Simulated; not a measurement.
# SiH₄ (singlet): one geometry, many settings at distance Si1–H5 = 1.610 Å

Aim: run SiH₄ (singlet) at one geometry under a spread of methods and options, and see what each costs and gives.

Computed with an electronic-structure code, Gaussian basis. Level: the settings change from run to run.

18 further runs of the same task are left out: 2 for a mislabelled method, 12 that didn't finish, 4 set aside as unsound or not needed.

### 1 The system

The geometry derives from a PBE0/def2-TZVP stationary point (not a proven minimum). One bond is set to the value named and the two fragments are kept rigid.

5 atoms, charge 0, spin multiplicity 1.

Atoms are counted from 1 here; the program's logs count them from 0.

Bond lengths: Si1–H2 1.485 Å, Si1–H3 1.485 Å, Si1–H4 1.485 Å, Si1–H5 1.610 Å. Angles: H2–Si1–H3 109.5°, H2–Si1–H4 109.5°, H2–Si1–H5 109.5°, H3–Si1–H4 109.5°, H3–Si1–H5 109.5°, H4–Si1–H5 109.5°.

### 2 MP2 on RHF/cc-pVDZ

in.yaml

```yaml
crystal:
  periodic: [false, false, false]
  atoms:
    - {symbol: Si, position_ang: [-0.002275, 0.002279, 0.002261]}
    - {symbol: H, position_ang: [0.853575, 0.861024, 0.859091]}
    - {symbol: H, position_ang: [-0.861828, -0.852142, 0.859707]}
    - {symbol: H, position_ang: [-0.857003, 0.857813, -0.858890]}
    - {symbol: H, position_ang: [0.928655, -0.930200, -0.922915]}
basis:
  gaussian: {orbitals: cc-pVDZ}
magnetization: {spin_polarized: false}
correlation: {method: mp2, electrons: outside_noble_gas}
output: {forces: true}
```

Launch:

```sh
$ dft run in.yaml --threads 1 --pin off --events-out ev --progress --plain --max-ram 2393MiB
```

Log:

```text
Functional definition: HF
  name "HF"
  cite "Fock, Z. Phys. 61, 126 (1930) doi:10.1007/BF01340294"
  parent pbe
  exchange = exact_x
  correlation = 0
353 factors; integrals over basis functions are off by at most 1.2e-3 eV
mean field evaluation 1: about -7924.4602 eV, gradient 9.4e0 eV
mean field evaluation 2: about -7924.4610 eV, gradient 9.4e0 eV
mean field evaluation 4: about -7924.9984 eV, gradient 3.1e-1 eV
mean field evaluation 8: about -7924.9987 eV, gradient 2.2e-5 eV
mean field -7924.99865012 eV, -291.2383286350 hartree, gradient 4.8e-7 eV, S^2 0.000000; 0 other end points of the search recorded, 0 dependent functions left out
5 core orbitals not correlated: weight in the atoms' cores, before any rotation towards them, 1.000 or more for the frozen orbitals, at most 0.000 for the correlated occupied ones
reference -7924.99865012 eV, -291.2383286350 hartree; 4, 4 occupied and 29, 29 virtual orbitals, 353 factors
second order -3.17134130 eV of doubles, -0.00000000 eV of singles
the calculation of the forces begins
Total energy: -7928.16999142 eV, -291.3548732780 hartree
Atom 0 at    -0.002275     0.002279     0.002261 Å, force     0.993576    -0.995228    -0.987429 eV/Å
Atom 1 at     0.853575     0.861024     0.859091 Å, force     0.045228    -0.001484    -0.001350 eV/Å
Atom 2 at    -0.861828    -0.852142     0.859707 Å, force     0.001424    -0.045230    -0.001334 eV/Å
Atom 3 at    -0.857003     0.857813    -0.858890 Å, force     0.001546    -0.001564    -0.045221 eV/Å
Atom 4 at     0.928655    -0.930200    -0.922915 Å, force    -1.041773     1.043506     1.035334 eV/Å
Dipole moment:    -0.021324     0.021359     0.021192 e Å
```

It took 0.18 s on 1 thread of Intel Xeon 6975P-C, shared host.

### 3 HF/def2-mTZVP

Edit in.yaml of step 2 so:

```diff
@@ -9,5 +9,6 @@
 basis:
-  gaussian: {orbitals: cc-pVDZ}
-magnetization: {spin_polarized: false}
-correlation: {method: mp2, electrons: outside_noble_gas}
-output: {forces: true}
+  gaussian: {orbitals: def2-mTZVP}
+magnetization: {spin_polarized: true, initial_magnetization: 0}
+hamiltonian: {xc: hf}
+scf: {lower_state_search: light}
+output: {orbitals: {seedname: orbitals}}
```

The command is unchanged.

Log:

```text
Functional definition: HF
  name "HF"
  cite "Fock, Z. Phys. 61, 126 (1930) doi:10.1007/BF01340294"
  parent pbe
  exchange = exact_x
  correlation = 0
329 factors; integrals over basis functions are off by at most 7.1e-4 eV
mean field evaluation 1: about -7924.3524 eV, gradient 6.8e0 eV
mean field evaluation 2: about -7924.3521 eV, gradient 6.8e0 eV
mean field evaluation 4: about -7924.9376 eV, gradient 2.0e-1 eV
mean field evaluation 8: about -7924.9380 eV, gradient 3.3e-4 eV
mean field -7924.93800197 eV, -291.2360998566 hartree, gradient 1.4e-5 eV, S^2 0.000000; 0 other end points of the search recorded, 0 dependent functions left out
reference -7924.93800197 eV, -291.2360998566 hartree; 9, 9 occupied and 25, 25 virtual orbitals, 329 factors
Total energy: -7924.93800197 eV, -291.2360998566 hartree
```

Run time: 0.09 s. Hardware: 1 thread of Intel Xeon 6975P-C, shared host.

From the report: ⟨S²⟩ of the determinant 0.000 (pure singlet: 0.00).

### 4 BCCD/cc-pVDZ

Edit in.yaml of step 3 so:

```diff
@@ -9,6 +9,5 @@
 basis:
-  gaussian: {orbitals: def2-mTZVP}
+  gaussian: {orbitals: cc-pVDZ}
 magnetization: {spin_polarized: true, initial_magnetization: 0}
-hamiltonian: {xc: hf}
-scf: {lower_state_search: light}
-output: {orbitals: {seedname: orbitals}}
+hamiltonian: {xc: {name: B3LYP}}
+correlation: {method: bccd, electrons: all, diis_vectors: 1}
```

The command is unchanged.

Log, cut to the lines that bear on the results:

```text
Functional definition: B3LYP
  name "B3LYP"
  cite "Stephens, Devlin, Chabalowski & Frisch, J. Phys. Chem. 98, 11623 (1994) doi:10.1021/j100096a001"
  cite "Becke, Phys. Rev. A 38, 3098 (1988) doi:10.1103/PhysRevA.38.3098"
  cite "Lee, Yang & Parr, Phys. Rev. B 37, 785 (1988) doi:10.1103/PhysRevB.37.785"
  cite "Vosko, Wilk & Nusair, Can. J. Phys. 58, 1200 (1980) doi:10.1139/p80-159"
[...]
353 factors; integrals over basis functions are off by at most 1.2e-3 eV
[...]
mean field -7942.84421970 eV, -291.8941412209 hartree, gradient 7.0e-7 eV, S^2 0.000000; 0 other end points of the search recorded, 0 dependent functions left out
reference -7924.79806412 eV, -291.2309572354 hartree; 9, 9 occupied and 29, 29 virtual orbitals, 353 factors
second order -3.50351934 eV of doubles, -0.15858019 eV of singles
cycle   1  -4.20822336 eV  change   -5.5e-1 eV  update   5.0e-2
[...]
cycle   8  -4.40759961 eV  change    7.5e-6 eV  update   8.3e-6
Total energy: -7929.20566373 eV, -291.3929335335 hartree
```

It took 0.93 s on 1 thread of Intel Xeon 6975P-C, shared host.

From the report: ⟨S²⟩ of the determinant 0.000 (pure singlet: 0.00); correlation -4.4076 eV; largest double amplitude 0.05.

### 5 CCSDT(Q)/cc-pVDZ

Edit in.yaml of step 4 so:

```diff
@@ -11,3 +11,4 @@
 magnetization: {spin_polarized: true, initial_magnetization: 0}
-hamiltonian: {xc: {name: B3LYP}}
-correlation: {method: bccd, electrons: all, diis_vectors: 1}
+hamiltonian: {xc: {name: PBE}}
+correlation: {method: ccsdt_q, electrons: valence}
+scf: {lower_state_search: full}
```

Same command.

Log, cut to the lines that bear on the results:

```text
Functional definition: PBE
  name "PBE"
  cite "Perdew, Burke & Ernzerhof, Phys. Rev. Lett. 77, 3865 (1996) doi:10.1103/PhysRevLett.77.3865"
  parent pbe
[...]
711 factors; integrals over basis functions are off by at most 1.9e-7 eV
[...]
mean field -7937.61042308 eV, -291.7018027427 hartree, gradient 6.3e-7 eV, S^2 0.000000; 0 other end points of the search recorded, 0 dependent functions left out
5 core orbitals not correlated: weight in the atoms' cores, before any rotation towards them, 1.000 or more for the frozen orbitals, at most 0.000 for the correlated occupied ones
reference -7924.64770046 eV, -291.2254314728 hartree; 4, 4 occupied and 29, 29 virtual orbitals, 711 factors
second order -3.33835878 eV of doubles, -0.19902414 eV of singles
cycle   1  -4.09420412 eV  change   -5.6e-1 eV  update   5.5e-2
[...]
cycle  10  -4.38255826 eV  change    3.6e-8 eV  update   6.7e-7
perturbative correction -0.00220493 eV, -0.0000810298 hartree
Total energy: -7929.03246365 eV, -291.3865685480 hartree
```

Wall time 6.5 s (1 thread of Intel Xeon 6975P-C, shared host); peak memory 0.25 GiB.

From the report: ⟨S²⟩ of the determinant 0.000 (pure singlet: 0.00); correlation -4.3848 eV; T1 0.021; largest double amplitude 0.06. The orbitals are Kohn-Sham ones, so correlation energy and T1 don't compare with those on Hartree-Fock orbitals.

### 6 All runs side by side

Where basis and cores are those of an earlier RCCSDT(Q)/cc-pVDZ run (-7929.1106 eV), and the state is the same kind, the miss against it is given.

```tsv
level	correlated	functions	energy (eV)	from RCCSDT(Q) (meV)	time
MP2 on RHF/cc-pVDZ	outside noble gas	38	-7928.1700	940.6	0.18 s
HF/def2-mTZVP		34	-7924.9380		0.09 s
BCCD/cc-pVDZ (on B3LYP orbitals)	all	38	-7929.2057		0.93 s
CCSDT(Q)/cc-pVDZ (on PBE orbitals)	valence	38	-7929.0325	78.1	6.5 s
```

### 7 What came out

| quantity | value |
| --- | --- |
| runs | 4 |
| quickest | HF/def2-mTZVP, 0.09 s |
| slowest | CCSDT(Q)/cc-pVDZ (on PBE orbitals), 6.5 s |

**Reading.** Total energies in different bases, with other cores or another treatment of relativity can't be set against each other. CCSDT(Q)/cc-pVDZ (on PBE orbitals) took 73 times as long as HF/def2-mTZVP; the jobs differ in more than the method. Among the correlated runs with a miss given, it spans +78 to +941 meV. Cores frozen from Kohn-Sham orbitals shift the total energy.
